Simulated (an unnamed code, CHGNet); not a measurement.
## Ladder of methods for the elastic constant C44 of zinc-blende AlSb

Reference value: 40.8 GPa (measured, temperature not stated, not corrected to a static lattice; as tabulated in Oses et al. (2018), arXiv:1811.08464).

```json
[
 {"level (code)": "CHGNet-r²SCAN", "value (GPa)": "18.7", "cell (Å³/atom)": "29.45"},
 {"level (code)": "LDA (unnamed code)", "value (GPa)": "?", "cell (Å³/atom)": "28.47"},
 {"level (code)": "PBE (unnamed code)", "value (GPa)": "36.6", "cell (Å³/atom)": "30.15"},
 {"level (code)": "PBEsol (unnamed code)", "value (GPa)": "37.0", "cell (Å³/atom)": "29.18"},
 {"level (code)": "PBEsol+SOC (unnamed code)", "value (GPa)": "36.8", "cell (Å³/atom)": "29.18"},
 {"level (code)": "PBE-D3(BJ) (unnamed code)", "value (GPa)": "?", "cell (Å³/atom)": "29.06"},
 {"level (code)": "r²SCAN (unnamed code)", "value (GPa)": "41.2", "cell (Å³/atom)": "29.46"},
 {"level (code)": "B3LYP (VWN-RPA form) (unnamed code)", "value (GPa)": "41.7", "cell (Å³/atom)": "30.36"},
 {"level (code)": "HSE06 (unnamed code)", "value (GPa)": "41.4", "cell (Å³/atom)": "29.35"},
 {"level (code)": "LC-ωPBE (unnamed code)", "value (GPa)": "?", "cell (Å³/atom)": "28.18"},
 {"level (code)": "r²SCAN0 (unnamed code)", "value (GPa)": "44.2", "cell (Å³/atom)": "28.98"},
 {"level (code)": "Hartree–Fock (unnamed code)", "value (GPa)": "?", "cell (Å³/atom)": "30.44"}
]
```

Question: What belongs in the gaps?

Answer: 
- LDA (unnamed code), value (GPa): 38.7
- PBE-D3(BJ) (unnamed code), value (GPa): 37.9
- LC-ωPBE (unnamed code), value (GPa): 48.2
- Hartree–Fock (unnamed code), value (GPa): 51.8

Differences against the reference: CHGNet-r²SCAN -54 %, LDA -5.1 %, PBE -10.3 %, PBEsol -9.3 %, PBEsol+SOC -9.8 %, PBE-D3(BJ) -7.1 %, r²SCAN +1.0 %, B3LYP (VWN-RPA form) +2.2 %, HSE06 +1.5 %, LC-ωPBE +18.1 %, r²SCAN0 +8.3 %, Hartree–Fock +27 %.

The reference's temperature isn't stated, so close values are not ranked against it. Off by more than 25 %, or 35 % on the side where a correction would as a rule narrow the miss (bounds picked here): CHGNet-r²SCAN (-54 %).

The measured value isn't corrected to a static lattice, so vibrations enter the comparison. A static lattice is as a rule stiffer than a warm one, by over a tenth in soft solids.  PBE-D3(BJ): the dispersion coefficients are held fixed in the derivatives. Each level is taken at its own relaxed cell. Cutoffs and k meshes differ between the levels. The unnamed code's density-functional and Hartree–Fock values are scalar-relativistic unless marked +SOC, with PAW data made under PBE.

Machine-learned potentials (CHGNet-r²SCAN) are trained on DFT data: a solid inside that data is no test of them.

Differences are worked out from the printed values.
